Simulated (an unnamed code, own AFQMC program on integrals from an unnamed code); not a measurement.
# AlO+ (triplet): AFQMC on the coupled-cluster ladder, 6-31G

How near does AFQMC come to the top of the ladder for AlO+ (triplet)?

The runs use the unnamed code, Gaussian basis, and an in-house AFQMC program on its integrals; all values are calculated; 6-31G, frozen cores.

Plan: Full CI; PBE (unrestricted); r2SCAN (unrestricted); PBE0 (unrestricted); B3LYP (unrestricted); CCSD(T) on UHF; wB97M-V (unrestricted); B2PLYP (unrestricted); Full CI; Full CI (quintet); CCSDT(Q) on UHF; CCSDTQ on UHF; CCSD(T) on UHF; CCSD(T) on UHF; PBE (unrestricted); r2SCAN (unrestricted); PBE0 (unrestricted); B3LYP (unrestricted); wB97M-V (unrestricted); B2PLYP (unrestricted); Phaseless AFQMC, CISD trial on UHF.

1 further run of the same task is left out (it didn't finish). Runs told in other sessions of the task aren't counted.

## Step 1: The system

The geometry is a PBE0/def2-TZVP stationary point (not a proven minimum) of the parent state, kept for this charge and spin.

2 atoms, charge 1, spin multiplicity 3.

Atoms are counted from 1 here; the program's logs count them from 0.

Bond lengths: Al1–O2 1.620 Å.

## Step 2: Full CI

in.yaml

```yaml
crystal:
  periodic: [false, false, false]
  atoms:
    - {symbol: Al, position_ang: [0.000000, 0.000000, 0.000000]}
    - {symbol: O, position_ang: [0.000000, 0.000000, 1.620001]}
basis:
  gaussian: {orbitals: 6-31G}
total_charge: 1
magnetization: {spin_polarized: false, initial_magnetization: 2}
correlation: {method: fci, electrons: outside_noble_gas}
```

On the command line:

```bash
> dft run in.yaml --threads 1 --pin off --events-out ev --progress --plain --max-ram 24576MiB --backend cuda --devices 0, --max-vram 18GiB
```

The program printed:

```text
Functional definition: HF
  name "HF"
  cite "Fock, Z. Phys. 61, 126 (1930) doi:10.1007/BF01340294"
  parent pbe
  exchange = exact_x
  correlation = 0
390 factors; integrals over basis functions are off by at most 9.7e-8 eV
mean field evaluation 1: about -8603.4456 eV, gradient 4.6e1 eV
mean field evaluation 2: about -8603.5501 eV, gradient 4.5e1 eV
mean field evaluation 4: about -8608.6778 eV, gradient 7.6e0 eV
mean field evaluation 8: about -8609.1062 eV, gradient 1.2e0 eV
mean field evaluation 16: about -8609.1157 eV, gradient 1.8e-6 eV
mean field evaluation 32: about -8609.1157 eV, gradient 2.3e-4 eV
mean field evaluation 64: about -8606.5963 eV, gradient 8.5e-3 eV
mean field -8609.11570859 eV, -316.3791668224 hartree, gradient 1.8e-6 eV, S^2 2.000000; 8 other end points of the search recorded, 0 dependent functions left out
mean field evaluation 96: about -8606.5407 eV, gradient 2.5e1 eV
mean field evaluation 128: about -8607.9712 eV, gradient 2.5e-2 eV
determinant -8609.11570859 eV, -316.3791668224 hartree, with singles and doubles -8612.19746943 eV, -316.4924194444 hartree
determinant -8606.59634360 eV, -316.2865818669 hartree, with singles and doubles -8609.30509063 eV, -316.3861264842 hartree
6 core orbitals not correlated: weight in the atoms' cores, before any rotation towards them, 1.000 or more for the frozen orbitals, at most 0.000 for the correlated occupied ones
reference -8609.11570859 eV, -316.3791668224 hartree; 5, 3 occupied and 11, 13 virtual orbitals, 390 factors
state -8612.31170707 eV, -316.4966176003 hartree
Total energy: -8612.31170707 eV, -316.4966176003 hartree
```

Run time: 3.8 s. Hardware: 1 × NVIDIA H100 80GB HBM3 with 1 thread of AMD EPYC 7R13 (Zen 3), shared host; peak host memory 1.5 GiB.

From the report: 827,904 determinants, symmetry B2.

## Step 3: PBE (unrestricted)

in.yaml: that of step 2 with these lines changed.

```diff
@@ -8,3 +8,4 @@
 total_charge: 1
-magnetization: {spin_polarized: false, initial_magnetization: 2}
-correlation: {method: fci, electrons: outside_noble_gas}
+magnetization: {spin_polarized: true, initial_magnetization: 2}
+hamiltonian: {xc: {name: PBE}}
+output: {orbitals: {seedname: orbitals}}
```

On the command line:

```bash
> dft run in.yaml --threads 1 --pin off --events-out ev --progress --plain --max-ram 8192MiB --backend cpu
```

The program printed:

```text
Functional definition: PBE
  name "PBE"
  cite "Perdew, Burke & Ernzerhof, Phys. Rev. Lett. 77, 3865 (1996) doi:10.1103/PhysRevLett.77.3865"
  parent pbe
  parameter kappa = 0.804
  parameter beta = 0.06672455060314922
  exchange = pbe_x(kappa = kappa, mu = beta*pi^2/3)
  correlation = pbe_c(beta = beta)
214 factors; integrals over basis functions are off by at most 1.3e-4 eV
mean field evaluation 1: about -8609.2198 eV, gradient 5.8e1 eV
mean field evaluation 2: about -8465.0987 eV, gradient 1.2e2 eV
mean field evaluation 4: about -8624.9081 eV, gradient 4.8e0 eV
mean field evaluation 8: about -8625.0963 eV, gradient 5.0e-2 eV
mean field evaluation 16: about -8623.4733 eV, gradient 4.4e0 eV
mean field -8625.09630515 eV, -316.9664429139 hartree, gradient 1.2e-5 eV, S^2 2.001908; 2 other end points of the search recorded, 0 dependent functions left out
reference -8625.09634246 eV, -316.9664442853 hartree; 11, 9 occupied and 11, 13 virtual orbitals, 214 factors
Total energy: -8625.09634246 eV, -316.9664442853 hartree
```

Run time: 0.48 s. Hardware: 1 thread of AMD EPYC 7R13 (Zen 3), shared host; peak memory 1.5 GiB.

From the report: ⟨S²⟩ of the determinant 2.002 (pure triplet: 2.00).

## Step 4: r2SCAN (unrestricted)

in.yaml: that of step 3 with these lines changed.

```diff
@@ -9,3 +9,2 @@
 magnetization: {spin_polarized: true, initial_magnetization: 2}
-hamiltonian: {xc: {name: PBE}}
-output: {orbitals: {seedname: orbitals}}
+hamiltonian: {xc: {name: r2SCAN}}
```

Same command.

The program printed:

```text
Functional definition: r2SCAN
  name "r2SCAN"
  cite "Furness, Kaplan, Ning, Perdew & Sun, J. Phys. Chem. Lett. 11, 8208 (2020) doi:10.1021/acs.jpclett.0c02405"
  cite "Furness, Kaplan, Ning, Perdew & Sun, J. Phys. Chem. Lett. 11, 9248 (2020) doi:10.1021/acs.jpclett.0c03077"
  parent r2scan
  parameter k0 = 0.174
  parameter k1 = 0.065
  parameter a1 = 4.9479
  exchange = r2scan_x(k0 = k0, k1 = k1, a1 = a1)
  correlation = r2scan_c
214 factors; integrals over basis functions are off by at most 1.3e-4 eV
mean field evaluation 1: about -8615.6394 eV, gradient 5.4e1 eV
mean field evaluation 2: about -8486.2813 eV, gradient 1.2e2 eV
mean field evaluation 4: about -8629.2352 eV, gradient 1.5e0 eV
mean field evaluation 8: about -8629.2603 eV, gradient 5.9e-2 eV
mean field evaluation 16: about -8629.0861 eV, gradient 4.0e0 eV
mean field -8629.26027118 eV, -317.1194658431 hartree, gradient 2.2e-5 eV, S^2 2.003583; 2 other end points of the search recorded, 0 dependent functions left out
reference -8629.26028742 eV, -317.1194664398 hartree; 11, 9 occupied and 11, 13 virtual orbitals, 214 factors
Total energy: -8629.26028742 eV, -317.1194664398 hartree
```

Wall time 1.1 s (1 thread of AMD EPYC 7R13 (Zen 3), shared host); peak memory 1.5 GiB.

From the report: ⟨S²⟩ of the determinant 2.004 (pure triplet: 2.00).

## Step 5: PBE0 (unrestricted)

in.yaml: that of step 4 with these lines changed.

```diff
@@ -9,2 +9,3 @@
 magnetization: {spin_polarized: true, initial_magnetization: 2}
-hamiltonian: {xc: {name: r2SCAN}}
+hamiltonian: {xc: {name: PBE0}}
+output: {orbitals: {seedname: orbitals}}
```

Same command.

The program printed:

```text
Functional definition: PBE0
  name "PBE0"
  cite "Adamo & Barone, J. Chem. Phys. 110, 6158 (1999) doi:10.1063/1.478522"
  cite "Perdew, Burke & Ernzerhof, Phys. Rev. Lett. 77, 3865 (1996) doi:10.1103/PhysRevLett.77.3865"
  parent pbe
  parameter a = 0.25
  parameter kappa = 0.804
  parameter beta = 0.06672455060314922
  exchange = (1 - a)*pbe_x(kappa = kappa, mu = beta*pi^2/3) + a*exact_x
  correlation = pbe_c(beta = beta)
214 factors; integrals over basis functions are off by at most 1.3e-4 eV
mean field evaluation 1: about -8613.3599 eV, gradient 5.1e1 eV
mean field evaluation 2: about -8516.8248 eV, gradient 1.2e2 eV
mean field evaluation 4: about -8625.6491 eV, gradient 1.0e0 eV
mean field evaluation 8: about -8625.6724 eV, gradient 2.0e-2 eV
mean field evaluation 16: about -8624.8881 eV, gradient 3.4e0 eV
mean field -8625.67243587 eV, -316.9876153276 hartree, gradient 8.2e-6 eV, S^2 2.004043; 1 other end points of the search recorded, 0 dependent functions left out
reference -8625.67246406 eV, -316.9876163633 hartree; 11, 9 occupied and 11, 13 virtual orbitals, 214 factors
Total energy: -8625.67246406 eV, -316.9876163633 hartree
```

It took 0.45 s on 1 thread of AMD EPYC 7R13 (Zen 3), shared host; peak memory 1.5 GiB.

From the report: ⟨S²⟩ of the determinant 2.004 (pure triplet: 2.00).

## Step 6: B3LYP (unrestricted)

in.yaml: that of step 5 with these lines changed.

```diff
@@ -9,3 +9,2 @@
 magnetization: {spin_polarized: true, initial_magnetization: 2}
-hamiltonian: {xc: {name: PBE0}}
-output: {orbitals: {seedname: orbitals}}
+hamiltonian: {xc: {name: B3LYP}}
```

Same command.

The program printed (excerpt; [...] marks lines left out):

```text
Functional definition: B3LYP
  name "B3LYP"
  cite "Stephens, Devlin, Chabalowski & Frisch, J. Phys. Chem. 98, 11623 (1994) doi:10.1021/j100096a001"
  cite "Becke, Phys. Rev. A 38, 3098 (1988) doi:10.1103/PhysRevA.38.3098"
  cite "Lee, Yang & Parr, Phys. Rev. B 37, 785 (1988) doi:10.1103/PhysRevB.37.785"
  cite "Vosko, Wilk & Nusair, Can. J. Phys. 58, 1200 (1980) doi:10.1139/p80-159"
[...]
214 factors; integrals over basis functions are off by at most 1.3e-4 eV
[...]
mean field -8631.49025454 eV, -317.2014162201 hartree, gradient 7.3e-6 eV, S^2 2.004189; 1 other end points of the search recorded, 0 dependent functions left out
reference -8631.49043765 eV, -317.2014229492 hartree; 11, 9 occupied and 11, 13 virtual orbitals, 214 factors
Total energy: -8631.49043765 eV, -317.2014229492 hartree
```

It took 0.48 s on 1 thread of AMD EPYC 7R13 (Zen 3), shared host; peak memory 1.5 GiB.

From the report: ⟨S²⟩ of the determinant 2.004 (pure triplet: 2.00).

## Step 7: CCSD(T) on UHF

in.yaml: that of step 6 with these lines changed.

```diff
@@ -9,2 +9,2 @@
 magnetization: {spin_polarized: true, initial_magnetization: 2}
-hamiltonian: {xc: {name: B3LYP}}
+correlation: {method: ccsd_t, electrons: outside_noble_gas, hamiltonian_folder: ham}
```

On the command line:

```bash
> dft run in.yaml --threads 1 --pin off --events-out ev --progress --plain --max-ram 24576MiB --backend cuda --devices 0, --max-vram 18GiB
```

The program printed (excerpt; [...] marks lines left out):

```text
Functional definition: HF
  name "HF"
  cite "Fock, Z. Phys. 61, 126 (1930) doi:10.1007/BF01340294"
  parent pbe
[...]
214 factors; integrals over basis functions are off by at most 1.3e-4 eV
[...]
mean field -8609.18822258 eV, -316.3818316624 hartree, gradient 2.8e-6 eV, S^2 2.011596; 12 other end points of the search recorded, 0 dependent functions left out
determinant -8609.18822258 eV, -316.3818316624 hartree, with singles and doubles -8612.20340840 eV, -316.4926376976 hartree
determinant -8607.97100517 eV, -316.3370997477 hartree, with singles and doubles -8610.96048342 eV, -316.4469610470 hartree
determinant -8606.66589460 eV, -316.2891378189 hartree, with singles and doubles -8609.30668979 eV, -316.3861852519 hartree
determinant -8603.97966563 eV, -316.1904207249 hartree, with singles and doubles -8607.06100771 eV, -316.3036579579 hartree
determinant -8603.71473703 eV, -316.1806847786 hartree, with singles and doubles -8606.79476057 eV, -316.2938735560 hartree
6 core orbitals not correlated: weight in the atoms' cores, before any rotation towards them, 1.000 or more for the frozen orbitals, at most 0.000 for the correlated occupied ones
reference -8609.18822258 eV, -316.3818316624 hartree; 5, 3 occupied and 11, 13 virtual orbitals, 214 factors
second order -2.74588724 eV of doubles, -0.00000000 eV of singles
cycle   1  -3.01602838 eV  change   -8.4e-4 eV  update   1.3e-3
[...]
cycle   7  -3.01740604 eV  change   -2.9e-6 eV  update   6.3e-6
perturbative correction -0.08354622 eV, -0.0030702668 hartree
Total energy: -8612.28917484 eV, -316.4957895560 hartree
```

It took 4.3 s on 1 × NVIDIA H100 80GB HBM3 with 1 thread of AMD EPYC 7R13 (Zen 3), shared host; peak host memory 1.5 GiB.

From the report: ⟨S²⟩ of the determinant 2.012 (pure triplet: 2.00); correlation -3.1010 eV; T1 0.029; largest double amplitude 0.05.

This run also writes the integrals to the folder ham.

## Step 8: wB97M-V (unrestricted)

in.yaml: that of step 7 with these lines changed.

```diff
@@ -9,2 +9,3 @@
 magnetization: {spin_polarized: true, initial_magnetization: 2}
-correlation: {method: ccsd_t, electrons: outside_noble_gas, hamiltonian_folder: ham}
+hamiltonian: {xc: {name: wB97M-V}}
+output: {orbitals: {seedname: orbitals}}
```

On the command line:

```bash
> dft run in.yaml --threads 1 --pin off --events-out ev --progress --plain --max-ram 8192MiB --backend cpu
```

The program printed (excerpt; [...] marks lines left out):

```text
Functional definition: wB97M-V
  name "wB97M-V"
  cite "Mardirossian & Head-Gordon, J. Chem. Phys. 144, 214110 (2016) doi:10.1063/1.4952647"
  cite "Becke, J. Chem. Phys. 107, 8554 (1997) doi:10.1063/1.475007"
  cite "Vydrov & Van Voorhis, J. Chem. Phys. 133, 244103 (2010) doi:10.1063/1.3521275"
  # Of w^i u^j: cxij and so on, Table III.
[...]
  gx(w, u) = 1 - cx + cx01*u + cx10*w
  gss(w, u) = css00 + css04*u^4 + css10*w + css20*w^2 + css43*w^4*u^3
  gos(w, u) = cos00 + cos10*w + (cos20 + cos21*u)*w^2 + (cos60 + cos61*u)*w^6
[...]
      + integral(e_c_pw_mod_opposite_spin*gos(b97_w_opposite, b97_u_opposite)) + vv10(b, c)
214 factors; integrals over basis functions are off by at most 1.3e-4 eV
108 factors; integrals over basis functions are off by at most 3.0e-6 eV
[...]
mean field -8630.12819152 eV, -317.1513613275 hartree, gradient 1.2e-5 eV, S^2 2.005852; 1 other end points of the search recorded, 0 dependent functions left out
reference -8630.12823214 eV, -317.1513628202 hartree; 11, 9 occupied and 11, 13 virtual orbitals, 214 factors
Total energy: -8630.12823214 eV, -317.1513628202 hartree
```

Run time: 1.8 s. Hardware: 1 thread of AMD EPYC 7R13 (Zen 3), shared host; peak memory 1.5 GiB.

From the report: ⟨S²⟩ of the determinant 2.006 (pure triplet: 2.00).

## Step 9: B2PLYP (unrestricted)

in.yaml: that of step 8 with these lines changed.

```diff
@@ -9,3 +9,3 @@
 magnetization: {spin_polarized: true, initial_magnetization: 2}
-hamiltonian: {xc: {name: wB97M-V}}
-output: {orbitals: {seedname: orbitals}}
+hamiltonian: {xc: {name: B2PLYP}}
+correlation: {electrons: outside_noble_gas}
```

The command is unchanged.

The program printed (excerpt; [...] marks lines left out):

```text
Functional definition: B2PLYP
  name "B2PLYP"
  cite "Grimme, J. Chem. Phys. 124, 034108 (2006) doi:10.1063/1.2148954"
  cite "Becke, Phys. Rev. A 38, 3098 (1988) doi:10.1103/PhysRevA.38.3098"
  cite "Lee, Yang & Parr, Phys. Rev. B 37, 785 (1988) doi:10.1103/PhysRevB.37.785"
[...]
214 factors; integrals over basis functions are off by at most 1.3e-4 eV
[...]
mean field -8624.70914680 eV, -316.9522151072 hartree, gradient 2.2e-6 eV, S^2 2.007937; 4 other end points of the search recorded, 0 dependent functions left out
6 core orbitals not correlated: weight in the atoms' cores, before any rotation towards them, 1.000 or more for the frozen orbitals, at most 0.000 for the correlated occupied ones
reference -8624.70926151 eV, -316.9522193226 hartree; 5, 3 occupied and 11, 13 virtual orbitals, 214 factors
second order -3.65256036 eV of doubles, -0.00000000 eV of singles
Total energy: -8625.69545281 eV, -316.9884611843 hartree
```

Wall time 0.81 s (1 thread of AMD EPYC 7R13 (Zen 3), shared host); peak memory 1.5 GiB.

From the report: ⟨S²⟩ of the determinant 2.008 (pure triplet: 2.00).

## Step 10: Full CI

in.yaml

```yaml
hamiltonian:
  integrals:
    folder: ../ham
correlation: {method: fci}
```

On the command line:

```bash
> dft run in.yaml --threads 1 --pin off --events-out ev --progress --plain --max-ram 24576MiB --backend cuda --devices 0, --max-vram 18GiB
```

The program printed:

```text
Functional definition: HF
  name "HF"
  cite "Fock, Z. Phys. 61, 126 (1930) doi:10.1007/BF01340294"
  parent pbe
  exchange = exact_x
  correlation = 0
reference -8609.18822258 eV, -316.3818316624 hartree; 5, 3 occupied and 11, 13 virtual orbitals, 214 factors
state -8612.31237108 eV, -316.4966420022 hartree
Total energy: -8612.31237108 eV, -316.4966420022 hartree
```

Wall time 6 s (1 × NVIDIA H100 80GB HBM3 with 1 thread of AMD EPYC 7R13 (Zen 3), shared host); peak host memory 1.5 GiB.

From the report: 611,520 determinants.

## Step 11: Full CI (quintet)

in.yaml

```yaml
crystal:
  periodic: [false, false, false]
  atoms:
    - {symbol: Al, position_ang: [0.000000, 0.000000, 0.000000]}
    - {symbol: O, position_ang: [0.000000, 0.000000, 1.620001]}
basis:
  gaussian: {orbitals: 6-31G}
total_charge: 1
magnetization: {spin_polarized: false, initial_magnetization: 4}
correlation: {method: fci, electrons: outside_noble_gas}
```

The command is unchanged.

The program printed (excerpt; [...] marks lines left out):

```text
Functional definition: HF
  name "HF"
  cite "Fock, Z. Phys. 61, 126 (1930) doi:10.1007/BF01340294"
  parent pbe
[...]
390 factors; integrals over basis functions are off by at most 9.7e-8 eV
[...]
mean field -8604.54896330 eV, -316.2113420287 hartree, gradient 7.6e-6 eV, S^2 6.000000; 11 other end points of the search recorded, 0 dependent functions left out
[...]
determinant -8604.54896330 eV, -316.2113420287 hartree, with singles and doubles -8606.26667131 eV, -316.2744666337 hartree
determinant -8603.68262943 eV, -316.1795048461 hartree, with singles and doubles -8605.39049395 eV, -316.2422677096 hartree
6 core orbitals not correlated: weight in the atoms' cores, before any rotation towards them, 1.000 or more for the frozen orbitals, at most 0.000 for the correlated occupied ones
reference -8604.54896330 eV, -316.2113420287 hartree; 6, 2 occupied and 10, 14 virtual orbitals, 390 factors
state -8606.28944986 eV, -316.2753037298 hartree
Total energy: -8606.28944986 eV, -316.2753037298 hartree
```

Wall time 11 s (1 × NVIDIA H100 80GB HBM3 with 1 thread of AMD EPYC 7R13 (Zen 3), shared host); peak host memory 1.5 GiB.

From the report: 240,128 determinants, symmetry B2.

## Step 12: CCSDT(Q) on UHF

in.yaml: that of step 11 with these lines changed.

```diff
@@ -8,3 +8,3 @@
 total_charge: 1
-magnetization: {spin_polarized: false, initial_magnetization: 4}
-correlation: {method: fci, electrons: outside_noble_gas}
+magnetization: {spin_polarized: true, initial_magnetization: 2}
+correlation: {method: ccsdt_q, electrons: outside_noble_gas}
```

The command is unchanged.

The program printed (excerpt; [...] marks lines left out):

```text
Functional definition: HF
  name "HF"
  cite "Fock, Z. Phys. 61, 126 (1930) doi:10.1007/BF01340294"
  parent pbe
[...]
390 factors; integrals over basis functions are off by at most 9.7e-8 eV
[...]
mean field -8609.18843601 eV, -316.3818395057 hartree, gradient 3.0e-6 eV, S^2 2.011596; 12 other end points of the search recorded, 0 dependent functions left out
determinant -8609.18843601 eV, -316.3818395057 hartree, with singles and doubles -8612.20365431 eV, -316.4926467345 hartree
determinant -8607.97125583 eV, -316.3371089593 hartree, with singles and doubles -8610.96076271 eV, -316.4469713108 hartree
determinant -8606.66610562 eV, -316.2891455736 hartree, with singles and doubles -8609.30693450 eV, -316.3861942449 hartree
determinant -8603.97991457 eV, -316.1904298732 hartree, with singles and doubles -8607.06128440 eV, -316.3036681261 hartree
determinant -8603.71499080 eV, -316.1806941044 hartree, with singles and doubles -8606.79504491 eV, -316.2938840053 hartree
6 core orbitals not correlated: weight in the atoms' cores, before any rotation towards them, 1.000 or more for the frozen orbitals, at most 0.000 for the correlated occupied ones
reference -8609.18843601 eV, -316.3818395057 hartree; 5, 3 occupied and 11, 13 virtual orbitals, 390 factors
second order -2.74592711 eV of doubles, -0.00000000 eV of singles
cycle   1  -2.80648180 eV  change   -6.1e-2 eV  update   8.4e-2
[...]
cycle  20  -3.11817670 eV  change    2.8e-7 eV  update   6.2e-7
perturbative correction -0.00951234 eV, -0.0003495721 hartree
Total energy: -8612.31612505 eV, -316.4967799579 hartree
```

Run time: 10 s. Hardware: 1 × NVIDIA H100 80GB HBM3 with 1 thread of AMD EPYC 7R13 (Zen 3), shared host; peak host memory 1.5 GiB.

From the report: ⟨S²⟩ of the determinant 2.012 (pure triplet: 2.00); correlation -3.1277 eV; T1 0.029; largest double amplitude 0.06.

## Step 13: CCSDTQ on UHF

in.yaml: that of step 12 with these lines changed.

```diff
@@ -9,2 +9,2 @@
 magnetization: {spin_polarized: true, initial_magnetization: 2}
-correlation: {method: ccsdt_q, electrons: outside_noble_gas}
+correlation: {method: ccsdtq, electrons: outside_noble_gas}
```

The command is unchanged.

The program printed (excerpt; [...] marks lines left out):

```text
Functional definition: HF
  name "HF"
  cite "Fock, Z. Phys. 61, 126 (1930) doi:10.1007/BF01340294"
  parent pbe
[...]
390 factors; integrals over basis functions are off by at most 9.7e-8 eV
[...]
mean field -8609.18843601 eV, -316.3818395057 hartree, gradient 3.0e-6 eV, S^2 2.011596; 12 other end points of the search recorded, 0 dependent functions left out
determinant -8609.18843601 eV, -316.3818395057 hartree, with singles and doubles -8612.20365431 eV, -316.4926467345 hartree
determinant -8607.97125583 eV, -316.3371089593 hartree, with singles and doubles -8610.96076271 eV, -316.4469713108 hartree
determinant -8606.66610562 eV, -316.2891455736 hartree, with singles and doubles -8609.30693450 eV, -316.3861942449 hartree
determinant -8603.97991457 eV, -316.1904298732 hartree, with singles and doubles -8607.06128440 eV, -316.3036681261 hartree
determinant -8603.71499080 eV, -316.1806941044 hartree, with singles and doubles -8606.79504491 eV, -316.2938840053 hartree
6 core orbitals not correlated: weight in the atoms' cores, before any rotation towards them, 1.000 or more for the frozen orbitals, at most 0.000 for the correlated occupied ones
reference -8609.18843601 eV, -316.3818395057 hartree; 5, 3 occupied and 11, 13 virtual orbitals, 390 factors
second order -2.74592711 eV of doubles, -0.00000000 eV of singles
cycle   1  -2.80648299 eV  change   -6.1e-2 eV  update   8.4e-2
[...]
cycle  23  -3.12471352 eV  change    3.0e-7 eV  update   7.2e-7
Total energy: -8612.31314952 eV, -316.4966706094 hartree
```

It took 11 s on 1 × NVIDIA H100 80GB HBM3 with 1 thread of AMD EPYC 7R13 (Zen 3), shared host; peak host memory 1.5 GiB.

From the report: ⟨S²⟩ of the determinant 2.012 (pure triplet: 2.00); correlation -3.1247 eV; T1 0.028; largest double amplitude 0.06.

[end of part 1 of 2]
